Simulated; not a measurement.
We consider zinc-blende AlP, described by r²SCAN-D4 (PAW).

Settings: plane-wave cutoff 560 eV, 10×10×10 k mesh, Fermi–Dirac smearing 0.01 eV, scalar-relativistic PAW data made under PBE.

Computed at the level's own relaxed cell.

Question: What does this level give for the width of the whole s-p valence band, lattice constant a, bulk modulus and pressure derivative B′ of the bulk modulus?

Answer: 
* **width of the whole s-p valence band**: 11.99 eV
* **lattice constant a**: 5.462 Å
* **bulk modulus**: 92.4 GPa
* **pressure derivative B′ of the bulk modulus**: 4.1

Measured, for comparison: lattice constant a 5.451 Å (static lattice: zero-point anharmonic expansion removed; as tabulated in Mejia-Rodriguez and Trickey (2018), arXiv:1807.09216). Computed (rounded) less measured: lattice constant a +0.2 %.

Static lattice: no zero-point or thermal effects.

Computing time: roughly 29 core-seconds.
